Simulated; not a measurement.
BaTiO$_{3}$ (cubic perovskite): measured values beside static-lattice DFT from the program (plane waves, PAW), each functional on its own relaxed cell.

Basis and source of the measured values:
- a, V: high temperature; as given in Yubo Zhang, Jianwei Sun, John P. Perdew et al., Physical review. B. (2017), arXiv:1702.04817
- B₀, gap: temperature not stated; as given in Yu-ichiro Matsushita, Kazuma Nakamura, Atsushi Oshiyama, Physical Review B (2011), arXiv:1104.2769
- ε∞: temperature not stated; as given in arXiv:cond-mat/9706294

```json
[
 {"quantity": "a (Å)", "measured": "4.001", "HSE06": "?", "LDA": "3.935", "PBE": "4.019", "r²SCAN": "3.994"},
 {"quantity": "V (Å³/atom)", "measured": "12.81", "HSE06": "?", "LDA": "12.19", "PBE": "12.99", "r²SCAN": "12.75"},
 {"quantity": "B₀ (GPa)", "measured": "162", "HSE06": "?", "LDA": "195", "PBE": "163", "r²SCAN": "181"},
 {"quantity": "gap (eV)", "measured": "3.20", "HSE06": "?", "LDA": "1.83", "PBE": "1.79", "r²SCAN": "2.18"},
 {"quantity": "ε∞", "measured": "5.40", "HSE06": "–", "LDA": "6.72", "PBE": "–", "r²SCAN": "6.04"}
]
```

Question: Some entries are withheld; supply them.

Answer: 
- a (Å), HSE06: 3.977
- V (Å³/atom), HSE06: 12.58
- B₀ (GPa), HSE06: 186
- gap (eV), HSE06: 3.26

Where the basis is not the static lattice, differences also hold thermal and zero-point effects, which the calculations leave out.

Not the usual ambient phase: BaTiO3, cubic perovskite. Unstable at this level: BaTiO3, cubic perovskite with LDA; BaTiO3, cubic perovskite with r²SCAN. All cells were relaxed under the symmetry of their starts (and spin orders); stability against distortions was not tested throughout. Named crystals with no word on spin ran without spin polarisation. Scalar-relativistic: spin–orbit coupling is off unless named, which matters more the heavier the elements.

Potentials: the earlier of the program's two PAW sets. The files were generated under PBE; for other functionals the program regenerates the frozen cores, and for LDA and PBEsol the local potential too.

The program is a plane-wave DFT code.
